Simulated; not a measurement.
## Data sheet: W (DFT)

W:
```
CELL_PARAMETERS angstrom
     -1.57718     1.57718     1.57718
      1.57718    -1.57718     1.57718
      1.57718     1.57718    -1.57718
ATOMIC_POSITIONS crystal
  W  0.00000 0.00000 0.00000
```

Space group Im-3m (No. 229), bcc (W type); conventional cell a = b = c = 3.1544 Å, α = β = γ = 90.00°.

Method: plane-wave PAW PBEsol. The cell and atoms are relaxed at this level. Other levels are named where they apply.

Cell and energy:

* **Volume per atom**: 15.69 Å³
* **Density**: 19.45 g/cm³

Electronic structure:

- Electronic character: metallic (no gap)
- Density of states at the Fermi level: 0.42 states/eV per atom (mean over ±0.08 eV)

Measured values beside these (the calculation is for a static lattice, so differences also hold thermal and zero-point effects unless the basis says static lattice):

| quantity | measured | PBEsol | basis and source |
|---|---|---|---|
| a (Å) | 3.160 | 3.154 | static lattice; 0 K; static lattice: zero-point anharmonic expansion removed; as given in Daniel Mejia-Rodriguez, S. B. Trickey, Physical review. B. (2018), arXiv:1807.09216 |

The cell was relaxed with PBEsol under the symmetry of its start. No spin polarisation was allowed. Scalar-relativistic: spin–orbit coupling is off unless named, which matters more the heavier the elements.

Potentials: the later of the program's two PAW sets.
